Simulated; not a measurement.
# P₂+ (doublet): one geometry, many settings at distance P1–P2 = 3.701 Å, part 2 of 3

Gaussian basis; the settings change from run to run.

## 3. MRCISD+Q(relaxed)(3,4)/6-31G

The input, in.yaml:

```yaml
crystal:
  periodic: [false, false, false]
  atoms:
    - {symbol: P, position_ang: [0.000000, 0.000000, 0.000000]}
    - {symbol: P, position_ang: [0.000000, 0.000000, 3.701000]}
basis:
  gaussian: {orbitals: 6-31G}
total_charge: 1
magnetization: {spin_polarized: false, initial_magnetization: 1}
correlation: {method: fic_mrcisd_q_relaxed, electrons: all, active_space: {window: {electrons: 3, orbitals: 4}, states: [{multiplicity: 2, weights: [1, 1]}]}}
```

On the command line:

```console
dft run in.yaml --threads 1 --pin off --events-out ev --progress --plain --max-ram 2393MiB
```

Log:

```text
Functional definition: HF
  name "HF"
  cite "Fock, Z. Phys. 61, 126 (1930) doi:10.1007/BF01340294"
  parent pbe
  exchange = exact_x
  correlation = 0
483 factors; integrals over basis functions are off by at most 2.3e-8 eV
mean field evaluation 1: about -18523.9231 eV, gradient 2.7e0 eV
mean field evaluation 2: about -18523.9243 eV, gradient 2.7e0 eV
mean field evaluation 4: about -18523.9769 eV, gradient 1.4e-1 eV
mean field evaluation 8: about -18523.9770 eV, gradient 1.2e-2 eV
mean field evaluation 16: about -18527.4180 eV, gradient 5.5e0 eV
mean field evaluation 32: about -18527.0020 eV, gradient 1.8e-1 eV
mean field evaluation 64: about -18527.0103 eV, gradient 6.0e-1 eV
mean field evaluation 96: about -18527.0113 eV, gradient 1.9e-1 eV
mean field evaluation 128: about -18527.7498 eV, gradient 3.8e-2 eV
mean field evaluation 160: about -18527.7910 eV, gradient 1.8e-1 eV
mean field evaluation 192: about -18527.7859 eV, gradient 1.7e-2 eV
mean field evaluation 224: about -18527.7498 eV, gradient 6.0e-4 eV
mean field evaluation 256: about -18525.9351 eV, gradient 8.6e-2 eV
mean field evaluation 288: about -18526.9971 eV, gradient 3.9e-6 eV
mean field evaluation 320: about -18526.4946 eV, gradient 1.4e-1 eV
mean field evaluation 352: about -18523.9760 eV, gradient 2.4e-2 eV
mean field -18527.78613661 eV, -680.8835819360 hartree, gradient 4.3e-6 eV, S^2 0.750000; 25 other end points of the search recorded, 0 dependent functions left out
reference -18526.99712951 eV, -680.8545864598 hartree; 15, 14 occupied and 11, 12 virtual orbitals, 483 factors
state -18529.81146431 eV, -680.9580113560 hartree
state -18529.81146431 eV, -680.9580113560 hartree
contracted CI cycle   1: correlation 0.00000000 eV, 0.0000000000 hartree, residual 1.05e1 eV
contracted CI cycle   2: correlation -1.92374295 eV, -0.0706962494 hartree, residual 3.20e0 eV
contracted CI cycle   3: correlation -2.24234303 eV, -0.0824045865 hartree, residual 1.79e0 eV
contracted CI cycle   4: correlation -2.35848247 eV, -0.0866726321 hartree, residual 1.37e0 eV
contracted CI cycle   5: correlation -2.38946645 eV, -0.0878112723 hartree, residual 6.65e-1 eV
contracted CI cycle   6: correlation -2.39982770 eV, -0.0881920414 hartree, residual 3.65e-1 eV
contracted CI cycle   7: correlation -2.40204220 eV, -0.0882734226 hartree, residual 1.11e-1 eV
contracted CI cycle   8: correlation -2.40245506 eV, -0.0882885950 hartree, residual 7.51e-2 eV
contracted CI cycle   9: correlation -2.40263619 eV, -0.0882952516 hartree, residual 5.96e-2 eV
contracted CI cycle  10: correlation -2.40273103 eV, -0.0882987366 hartree, residual 3.06e-2 eV
contracted CI cycle  11: correlation -2.40275465 eV, -0.0882996046 hartree, residual 1.65e-2 eV
contracted CI cycle  12: correlation -2.40276019 eV, -0.0882998084 hartree, residual 7.18e-3 eV
contracted CI cycle  13: correlation -2.40276218 eV, -0.0882998813 hartree, residual 5.96e-3 eV
contracted CI cycle  14: correlation -2.40276351 eV, -0.0882999303 hartree, residual 3.81e-3 eV
contracted CI cycle  15: correlation -2.40276384 eV, -0.0882999424 hartree, residual 1.91e-3 eV
contracted CI cycle  16: correlation -2.40276394 eV, -0.0882999461 hartree, residual 1.06e-3 eV
contracted CI cycle  17: correlation -2.40276397 eV, -0.0882999474 hartree, residual 6.85e-4 eV
contracted CI cycle  18: correlation -2.40276398 eV, -0.0882999477 hartree, residual 3.26e-4 eV
contracted CI cycle   1: correlation 0.00000000 eV, 0.0000000000 hartree, residual 1.05e1 eV
contracted CI cycle   2: correlation -1.92374295 eV, -0.0706962494 hartree, residual 3.20e0 eV
contracted CI cycle   3: correlation -2.24234303 eV, -0.0824045865 hartree, residual 1.79e0 eV
contracted CI cycle   4: correlation -2.35848247 eV, -0.0866726321 hartree, residual 1.37e0 eV
contracted CI cycle   5: correlation -2.38946645 eV, -0.0878112723 hartree, residual 6.65e-1 eV
contracted CI cycle   6: correlation -2.39982770 eV, -0.0881920413 hartree, residual 3.65e-1 eV
contracted CI cycle   7: correlation -2.40204220 eV, -0.0882734225 hartree, residual 1.11e-1 eV
contracted CI cycle   8: correlation -2.40245506 eV, -0.0882885949 hartree, residual 7.51e-2 eV
contracted CI cycle   9: correlation -2.40263619 eV, -0.0882952515 hartree, residual 5.96e-2 eV
contracted CI cycle  10: correlation -2.40273102 eV, -0.0882987364 hartree, residual 3.06e-2 eV
contracted CI cycle  11: correlation -2.40275464 eV, -0.0882996044 hartree, residual 1.65e-2 eV
contracted CI cycle  12: correlation -2.40276019 eV, -0.0882998083 hartree, residual 7.18e-3 eV
contracted CI cycle  13: correlation -2.40276217 eV, -0.0882998812 hartree, residual 5.96e-3 eV
contracted CI cycle  14: correlation -2.40276350 eV, -0.0882999301 hartree, residual 3.81e-3 eV
contracted CI cycle  15: correlation -2.40276383 eV, -0.0882999423 hartree, residual 1.91e-3 eV
contracted CI cycle  16: correlation -2.40276394 eV, -0.0882999460 hartree, residual 1.06e-3 eV
contracted CI cycle  17: correlation -2.40276397 eV, -0.0882999472 hartree, residual 6.85e-4 eV
contracted CI cycle  18: correlation -2.40276398 eV, -0.0882999476 hartree, residual 3.26e-4 eV
state -18529.81146431 eV, -680.9580113560 hartree; corrected -18533.02349376 eV, -681.0760512611 hartree
state -18529.81146431 eV, -680.9580113560 hartree; corrected -18533.02349376 eV, -681.0760512611 hartree
state -18529.80036374 eV, -680.9576034177 hartree
state -18528.97280402 eV, -680.9271911588 hartree
contracted CI cycle   1: correlation 0.00000000 eV, 0.0000000000 hartree, residual 1.05e1 eV
contracted CI cycle   2: correlation -1.90839785 eV, -0.0701323275 hartree, residual 3.57e0 eV
contracted CI cycle   3: correlation -2.20925002 eV, -0.0811884409 hartree, residual 1.68e0 eV
contracted CI cycle   4: correlation -2.34021930 eV, -0.0860014730 hartree, residual 1.51e0 eV
contracted CI cycle   5: correlation -2.38117178 eV, -0.0875064490 hartree, residual 6.18e-1 eV
contracted CI cycle   6: correlation -2.39033692 eV, -0.0878432615 hartree, residual 3.73e-1 eV
contracted CI cycle   7: correlation -2.39268679 eV, -0.0879296177 hartree, residual 1.26e-1 eV
contracted CI cycle   8: correlation -2.39315886 eV, -0.0879469660 hartree, residual 7.14e-2 eV
contracted CI cycle   9: correlation -2.39334698 eV, -0.0879538792 hartree, residual 5.32e-2 eV
contracted CI cycle  10: correlation -2.39343032 eV, -0.0879569420 hartree, residual 2.82e-2 eV
contracted CI cycle  11: correlation -2.39345171 eV, -0.0879577279 hartree, residual 1.35e-2 eV
contracted CI cycle  12: correlation -2.39345610 eV, -0.0879578893 hartree, residual 5.87e-3 eV
contracted CI cycle  13: correlation -2.39345719 eV, -0.0879579295 hartree, residual 3.56e-3 eV
contracted CI cycle  14: correlation -2.39345749 eV, -0.0879579405 hartree, residual 1.74e-3 eV
contracted CI cycle  15: correlation -2.39345761 eV, -0.0879579450 hartree, residual 1.67e-3 eV
contracted CI cycle  16: correlation -2.39345769 eV, -0.0879579479 hartree, residual 8.80e-4 eV
state -18529.80036374 eV, -680.9576034177 hartree; corrected -18533.03857314 eV, -681.0766054181 hartree
contracted CI cycle   1: correlation 0.00000000 eV, 0.0000000000 hartree, residual 1.03e1 eV
contracted CI cycle   2: correlation -1.60551272 eV, -0.0590015042 hartree, residual 3.14e0 eV
contracted CI cycle   3: correlation -1.74451625 eV, -0.0641097898 hartree, residual 8.64e-1 eV
contracted CI cycle   4: correlation -1.76910093 eV, -0.0650132599 hartree, residual 5.44e-1 eV
contracted CI cycle   5: correlation -1.77797685 eV, -0.0653394442 hartree, residual 3.36e-1 eV
contracted CI cycle   6: correlation -1.78271501 eV, -0.0655135682 hartree, residual 2.62e-1 eV
contracted CI cycle   7: correlation -1.78456483 eV, -0.0655815480 hartree, residual 1.42e-1 eV
contracted CI cycle   8: correlation -1.78525962 eV, -0.0656070809 hartree, residual 8.84e-2 eV
contracted CI cycle   9: correlation -1.78561044 eV, -0.0656199732 hartree, residual 8.04e-2 eV
contracted CI cycle  10: correlation -1.78585693 eV, -0.0656290317 hartree, residual 5.03e-2 eV
contracted CI cycle  11: correlation -1.78592612 eV, -0.0656315745 hartree, residual 2.49e-2 eV
contracted CI cycle  12: correlation -1.78594034 eV, -0.0656320970 hartree, residual 9.11e-3 eV
contracted CI cycle  13: correlation -1.78594326 eV, -0.0656322044 hartree, residual 5.59e-3 eV
contracted CI cycle  14: correlation -1.78594381 eV, -0.0656322246 hartree, residual 1.52e-3 eV
state -18528.97280402 eV, -680.9271911588 hartree; corrected -18530.92836307 eV, -680.9990566285 hartree
state -18529.81146431 eV, -680.9580113560 hartree; corrected -18533.02349376 eV, -681.0760512611 hartree
state -18529.81146431 eV, -680.9580113560 hartree; corrected -18533.02349376 eV, -681.0760512611 hartree
state -18529.81032651 eV, -680.9579695426 hartree
state -18528.46734512 eV, -680.9086158869 hartree
contracted CI cycle   1: correlation 0.00000000 eV, 0.0000000000 hartree, residual 1.05e1 eV
contracted CI cycle   2: correlation -1.95444837 eV, -0.0718246528 hartree, residual 2.95e0 eV
contracted CI cycle   3: correlation -2.25145712 eV, -0.0827395232 hartree, residual 1.68e0 eV
contracted CI cycle   4: correlation -2.35643188 eV, -0.0865972742 hartree, residual 1.32e0 eV
contracted CI cycle   5: correlation -2.39257698 eV, -0.0879255824 hartree, residual 8.49e-1 eV
contracted CI cycle   6: correlation -2.40552810 eV, -0.0884015270 hartree, residual 2.97e-1 eV
contracted CI cycle   7: correlation -2.40716434 eV, -0.0884616577 hartree, residual 1.22e-1 eV
contracted CI cycle   8: correlation -2.40766149 eV, -0.0884799276 hartree, residual 8.99e-2 eV
contracted CI cycle   9: correlation -2.40809804 eV, -0.0884959707 hartree, residual 8.24e-2 eV
contracted CI cycle  10: correlation -2.40828661 eV, -0.0885029003 hartree, residual 4.12e-2 eV
contracted CI cycle  11: correlation -2.40832111 eV, -0.0885041683 hartree, residual 1.76e-2 eV
contracted CI cycle  12: correlation -2.40833043 eV, -0.0885045109 hartree, residual 9.91e-3 eV
contracted CI cycle  13: correlation -2.40833358 eV, -0.0885046268 hartree, residual 8.33e-3 eV
contracted CI cycle  14: correlation -2.40833601 eV, -0.0885047160 hartree, residual 5.15e-3 eV
contracted CI cycle  15: correlation -2.40833671 eV, -0.0885047416 hartree, residual 2.41e-3 eV
state -18529.81032651 eV, -680.9579695426 hartree; corrected -18533.02215719 eV, -681.0760021430 hartree
contracted CI cycle   1: correlation -0.00000000 eV, -0.0000000000 hartree, residual 1.05e1 eV
contracted CI cycle   2: correlation -1.86209256 eV, -0.0684306394 hartree, residual 2.84e0 eV
contracted CI cycle   3: correlation -2.10813620 eV, -0.0774725763 hartree, residual 1.48e0 eV
contracted CI cycle   4: correlation -2.17671588 eV, -0.0799928332 hartree, residual 1.03e0 eV
contracted CI cycle   5: correlation -2.20414693 eV, -0.0810009058 hartree, residual 8.23e-1 eV
contracted CI cycle   6: correlation -2.21897584 eV, -0.0815458579 hartree, residual 4.10e-1 eV
contracted CI cycle   7: correlation -2.22662705 eV, -0.0818270349 hartree, residual 4.06e-1 eV
contracted CI cycle   8: correlation -2.24784314 eV, -0.0826067119 hartree, residual 1.03e0 eV
contracted CI cycle   9: correlation -2.04283889 eV, -0.0750729444 hartree, residual 2.15e0 eV
contracted CI cycle  10: correlation -2.11535089 eV, -0.0777377114 hartree, residual 5.37e-1 eV
contracted CI cycle  11: correlation -2.13166662 eV, -0.0783373033 hartree, residual 4.73e-1 eV
contracted CI cycle  12: correlation -2.14106239 eV, -0.0786825917 hartree, residual 3.81e-1 eV
contracted CI cycle  13: correlation -2.14741405 eV, -0.0789160110 hartree, residual 2.48e-1 eV
contracted CI cycle  14: correlation -2.14908865 eV, -0.0789775512 hartree, residual 1.71e-1 eV
contracted CI cycle  15: correlation -2.15052642 eV, -0.0790303884 hartree, residual 1.42e-1 eV
contracted CI cycle  16: correlation -2.15215586 eV, -0.0790902692 hartree, residual 1.92e-1 eV
contracted CI cycle  17: correlation -2.15581789 eV, -0.0792248461 hartree, residual 2.92e-1 eV
contracted CI cycle  18: correlation -2.04493927 eV, -0.0751501319 hartree, residual 2.27e0 eV
contracted CI cycle  19: correlation -2.13571437 eV, -0.0784860553 hartree, residual 5.84e-1 eV
contracted CI cycle  20: correlation -2.14914701 eV, -0.0789796959 hartree, residual 3.43e-1 eV
contracted CI cycle  21: correlation -2.15711109 eV, -0.0792723704 hartree, residual 2.81e-1 eV
contracted CI cycle  22: correlation -2.16068011 eV, -0.0794035294 hartree, residual 1.87e-1 eV
contracted CI cycle  23: correlation -2.16283188 eV, -0.0794826056 hartree, residual 1.74e-1 eV
contracted CI cycle  24: correlation -2.16450651 eV, -0.0795441472 hartree, residual 1.65e-1 eV
contracted CI cycle  25: correlation -2.16668182 eV, -0.0796240882 hartree, residual 2.09e-1 eV
contracted CI cycle  26: correlation -2.17278556 eV, -0.0798483967 hartree, residual 3.75e-1 eV
contracted CI cycle  27: correlation -2.19412861 eV, -0.0806327390 hartree, residual 6.31e-1 eV
contracted CI cycle  28: correlation -2.12358362 eV, -0.0780402584 hartree, residual 8.74e-1 eV
contracted CI cycle  29: correlation -2.14070855 eV, -0.0786695882 hartree, residual 3.48e-1 eV
contracted CI cycle  30: correlation -2.14711562 eV, -0.0789050435 hartree, residual 2.71e-1 eV
contracted CI cycle  31: correlation -2.15013480 eV, -0.0790159964 hartree, residual 1.95e-1 eV
contracted CI cycle  32: correlation -2.15212705 eV, -0.0790892104 hartree, residual 1.63e-1 eV
contracted CI cycle  33: correlation -2.15336642 eV, -0.0791347561 hartree, residual 1.73e-1 eV
contracted CI cycle  34: correlation -2.15483997 eV, -0.0791889083 hartree, residual 1.74e-1 eV
contracted CI cycle  35: correlation -2.15720587 eV, -0.0792758534 hartree, residual 2.84e-1 eV
contracted CI cycle  36: correlation -2.12289599 eV, -0.0780149886 hartree, residual 1.09e0 eV
contracted CI cycle  37: correlation -2.14236934 eV, -0.0787306211 hartree, residual 2.67e-1 eV
contracted CI cycle  38: correlation -2.14569921 eV, -0.0788529916 hartree, residual 2.05e-1 eV
contracted CI cycle  39: correlation -2.14779725 eV, -0.0789300932 hartree, residual 1.34e-1 eV
contracted CI cycle  40: correlation -2.14842495 eV, -0.0789531608 hartree, residual 8.26e-2 eV
contracted CI cycle  41: correlation -2.14881677 eV, -0.0789675597 hartree, residual 6.58e-2 eV
contracted CI cycle  42: correlation -2.14903096 eV, -0.0789754312 hartree, residual 6.00e-2 eV
contracted CI cycle  43: correlation -2.14929382 eV, -0.0789850910 hartree, residual 8.96e-2 eV
contracted CI cycle  44: correlation -2.15010825 eV, -0.0790150207 hartree, residual 1.38e-1 eV
contracted CI cycle  45: correlation -2.15282066 eV, -0.0791147001 hartree, residual 2.91e-1 eV
contracted CI cycle  46: correlation -2.14453283 eV, -0.0788101277 hartree, residual 3.35e-1 eV
contracted CI cycle  47: correlation -2.14683624 eV, -0.0788947767 hartree, residual 1.06e-1 eV
contracted CI cycle  48: correlation -2.14721474 eV, -0.0789086861 hartree, residual 5.69e-2 eV
contracted CI cycle  49: correlation -2.14738436 eV, -0.0789149199 hartree, residual 4.25e-2 eV
contracted CI cycle  50: correlation -2.14746652 eV, -0.0789179392 hartree, residual 3.04e-2 eV
contracted CI cycle  51: correlation -2.14751451 eV, -0.0789197026 hartree, residual 2.69e-2 eV
contracted CI cycle  52: correlation -2.14755882 eV, -0.0789213310 hartree, residual 2.88e-2 eV
contracted CI cycle  53: correlation -2.14762608 eV, -0.0789238028 hartree, residual 4.01e-2 eV
contracted CI cycle  54: correlation -2.14788647 eV, -0.0789333720 hartree, residual 9.35e-2 eV
contracted CI cycle  55: correlation -2.14638982 eV, -0.0788783709 hartree, residual 2.07e-1 eV
contracted CI cycle  56: correlation -2.14709029 eV, -0.0789041130 hartree, residual 5.91e-2 eV
contracted CI cycle  57: correlation -2.14724216 eV, -0.0789096939 hartree, residual 3.18e-2 eV
contracted CI cycle  58: correlation -2.14727776 eV, -0.0789110021 hartree, residual 1.84e-2 eV
contracted CI cycle  59: correlation -2.14729260 eV, -0.0789115476 hartree, residual 1.32e-2 eV
contracted CI cycle  60: correlation -2.14729966 eV, -0.0789118070 hartree, residual 1.03e-2 eV
contracted CI cycle  61: correlation -2.14730603 eV, -0.0789120411 hartree, residual 1.02e-2 eV
contracted CI cycle  62: correlation -2.14731351 eV, -0.0789123161 hartree, residual 1.22e-2 eV
contracted CI cycle  63: correlation -2.14732735 eV, -0.0789128245 hartree, residual 2.10e-2 eV
contracted CI cycle  64: correlation -2.14740787 eV, -0.0789157838 hartree, residual 6.83e-2 eV
contracted CI cycle  65: correlation -2.14722093 eV, -0.0789089138 hartree, residual 4.01e-2 eV
contracted CI cycle  66: correlation -2.14725803 eV, -0.0789102771 hartree, residual 1.52e-2 eV
contracted CI cycle  67: correlation -2.14726741 eV, -0.0789106218 hartree, residual 8.69e-3 eV
contracted CI cycle  68: correlation -2.14727038 eV, -0.0789107309 hartree, residual 6.48e-3 eV
contracted CI cycle  69: correlation -2.14727237 eV, -0.0789108042 hartree, residual 5.11e-3 eV
contracted CI cycle  70: correlation -2.14727357 eV, -0.0789108484 hartree, residual 3.71e-3 eV
contracted CI cycle  71: correlation -2.14727436 eV, -0.0789108773 hartree, residual 3.86e-3 eV
contracted CI cycle  72: correlation -2.14727551 eV, -0.0789109197 hartree, residual 5.24e-3 eV
contracted CI cycle  73: correlation -2.14727859 eV, -0.0789110328 hartree, residual 9.55e-3 eV
contracted CI cycle  74: correlation -2.14730752 eV, -0.0789120960 hartree, residual 4.91e-2 eV
contracted CI cycle  75: correlation -2.14726113 eV, -0.0789103911 hartree, residual 1.49e-2 eV
contracted CI cycle  76: correlation -2.14726697 eV, -0.0789106059 hartree, residual 6.43e-3 eV
contracted CI cycle  77: correlation -2.14726849 eV, -0.0789106616 hartree, residual 3.68e-3 eV
contracted CI cycle  78: correlation -2.14726922 eV, -0.0789106884 hartree, residual 2.71e-3 eV
contracted CI cycle  79: correlation -2.14726954 eV, -0.0789107000 hartree, residual 2.15e-3 eV
contracted CI cycle  80: correlation -2.14726982 eV, -0.0789107104 hartree, residual 2.13e-3 eV
contracted CI cycle  81: correlation -2.14727004 eV, -0.0789107185 hartree, residual 1.87e-3 eV
contracted CI cycle  82: correlation -2.14727022 eV, -0.0789107253 hartree, residual 1.90e-3 eV
contracted CI cycle  83: correlation -2.14727052 eV, -0.0789107360 hartree, residual 2.53e-3 eV
contracted CI cycle  84: correlation -2.14727105 eV, -0.0789107555 hartree, residual 3.92e-3 eV
contracted CI cycle  85: correlation -2.14727417 eV, -0.0789108704 hartree, residual 1.37e-2 eV
contracted CI cycle  86: correlation -2.14726739 eV, -0.0789106211 hartree, residual 7.31e-3 eV
contracted CI cycle  87: correlation -2.14726880 eV, -0.0789106728 hartree, residual 3.29e-3 eV
contracted CI cycle  88: correlation -2.14726920 eV, -0.0789106875 hartree, residual 1.86e-3 eV
contracted CI cycle  89: correlation -2.14726932 eV, -0.0789106920 hartree, residual 1.11e-3 eV
contracted CI cycle  90: correlation -2.14726938 eV, -0.0789106942 hartree, residual 9.28e-4 eV
contracted CI cycle  91: correlation -2.14726942 eV, -0.0789106958 hartree, residual 7.08e-4 eV
contracted CI cycle  92: correlation -2.14726944 eV, -0.0789106966 hartree, residual 5.98e-4 eV
contracted CI cycle  93: correlation -2.14726946 eV, -0.0789106973 hartree, residual 6.85e-4 eV
contracted CI cycle  94: correlation -2.14726951 eV, -0.0789106989 hartree, residual 1.16e-3 eV
contracted CI cycle  95: correlation -2.14726967 eV, -0.0789107050 hartree, residual 2.79e-3 eV
contracted CI cycle  96: correlation -2.14726887 eV, -0.0789106756 hartree, residual 4.78e-3 eV
contracted CI cycle  97: correlation -2.14726925 eV, -0.0789106894 hartree, residual 1.32e-3 eV
contracted CI cycle  98: correlation -2.14726930 eV, -0.0789106914 hartree, residual 6.74e-4 eV
contracted CI cycle  99: correlation -2.14726932 eV, -0.0789106921 hartree, residual 4.15e-4 eV
contracted CI cycle 100: correlation -2.14726933 eV, -0.0789106923 hartree, residual 2.50e-4 eV
contracted CI cycle 101: correlation -2.14726933 eV, -0.0789106924 hartree, residual 2.62e-4 eV
contracted CI cycle 102: correlation -2.14726933 eV, -0.0789106925 hartree, residual 2.22e-4 eV
contracted CI cycle 103: correlation -2.14726934 eV, -0.0789106926 hartree, residual 2.96e-4 eV
contracted CI cycle 104: correlation -2.14726934 eV, -0.0789106929 hartree, residual 4.62e-4 eV
contracted CI cycle 105: correlation -2.14726938 eV, -0.0789106942 hartree, residual 1.38e-3 eV
contracted CI cycle 106: correlation -2.14726929 eV, -0.0789106909 hartree, residual 1.00e-3 eV
contracted CI cycle 107: correlation -2.14726931 eV, -0.0789106917 hartree, residual 3.17e-4 eV
contracted CI cycle 108: correlation -2.14726931 eV, -0.0789106918 hartree, residual 1.90e-4 eV
contracted CI cycle 109: correlation -2.14726932 eV, -0.0789106919 hartree, residual 1.27e-4 eV
contracted CI cycle 110: correlation -2.14726932 eV, -0.0789106919 hartree, residual 9.13e-5 eV
contracted CI cycle 111: correlation -2.14726932 eV, -0.0789106919 hartree, residual 8.11e-5 eV
contracted CI cycle 112: correlation -2.14726932 eV, -0.0789106919 hartree, residual 9.35e-5 eV
contracted CI cycle 113: correlation -2.14726932 eV, -0.0789106919 hartree, residual 1.13e-4 eV
contracted CI cycle 114: correlation -2.14726932 eV, -0.0789106920 hartree, residual 2.14e-4 eV
contracted CI cycle 115: correlation -2.14726930 eV, -0.0789106914 hartree, residual 1.11e-3 eV
contracted CI cycle 116: correlation -2.14726931 eV, -0.0789106918 hartree, residual 1.67e-4 eV
contracted CI cycle 117: correlation -2.14726931 eV, -0.0789106918 hartree, residual 9.40e-5 eV
contracted CI cycle 118: correlation -2.14726931 eV, -0.0789106918 hartree, residual 6.21e-5 eV
contracted CI cycle 119: correlation -2.14726931 eV, -0.0789106918 hartree, residual 4.44e-5 eV
contracted CI cycle 120: correlation -2.14726931 eV, -0.0789106919 hartree, residual 3.24e-5 eV
state -18528.46734512 eV, -680.9086158869 hartree; corrected -18531.51771594 eV, -681.0207149471 hartree
state -18529.81146431 eV, -680.9580113560 hartree; corrected -18533.02349376 eV, -681.0760512611 hartree
state -18529.81146431 eV, -680.9580113560 hartree; corrected -18533.02349376 eV, -681.0760512611 hartree
the orbitals are reached from a further start. From the first start the search ends at -18529.38658388 eV, -680.9423972882 hartree
Total energy: -18533.02349376 eV, -681.0760512611 hartree
```

Run time: 8 s. Hardware: 1 thread of Arm Neoverse V1, shared host.

From the report: 12 determinants; active occupations (of the averaged states) 1.00, 1.00, 0.50, 0.50.

[end of part 2 of 3]
